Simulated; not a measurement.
According to DFT-PBEsol with PAW potentials, La₂O₃ in the La2O3 or Ni2Al3 type structure (P-3m1) relaxes to a = 3.906 Å, c = 6.040 Å. O on 1a has 6 nearest neighbours from 2.70 Å (octahedral); O on 2d has 4 nearest neighbours from 2.35 Å (tetrahedral). Against the elements it lies at -330 kJ/mol of atoms, with no fitted shifts.

It is gapped at this level: 3.77 eV (indirect). The valence maximum lies on the H–A line, 24 % of the way from H and the conduction minimum at K (2 equivalent valleys). The screened hybrid HSE06 puts the gap at 5.29 eV. Gap from PBEsol with spin–orbit coupling: 3.76 eV. Electrons at the band edge weigh 1.3 mₑ (isotropic).

An equation-of-state fit gives a bulk modulus of 116 GPa. The relaxed-ion elastic constants in GPa are C11 = 216, C12 = 131, C13 = 86.4, C14 = 29.7, C33 = 133, C44 = 64.2. The elastic constants imply a Debye temperature near 337 K. Perturbation theory gives ε∞ = 4.91 (xx = yy), 4.84 (zz). Born charges are La +4.10, O -2.76 to -2.68 e.

Measured, for comparison: gap (eV) 5.50 [optical gap; temperature not stated; phase assumed; as given in arXiv:1208.0503] against 3.77 (3.76 with spin–orbit coupling); HSE06 5.29; a (Å) 3.934 [room temperature; 300 K; as given in Juan A. Santana, Jaron T. Krogel, Paul R. C. Kent et al., The Journal of Chemical Physics (2016), arXiv:1608.06321] against 3.906; c (Å) 6.130 [temperature not stated; as given in arXiv:1107.4261] against 6.040. The calculation is for a static lattice.

Symmetry was held in the PBEsol relaxation. The references are the lowest solids computed at this level, not always the standard phases (solids in place of the gases). Scalar-relativistic: spin–orbit coupling is off unless named, which matters more the heavier the elements.

Potentials: the later of the program's two PAW sets.
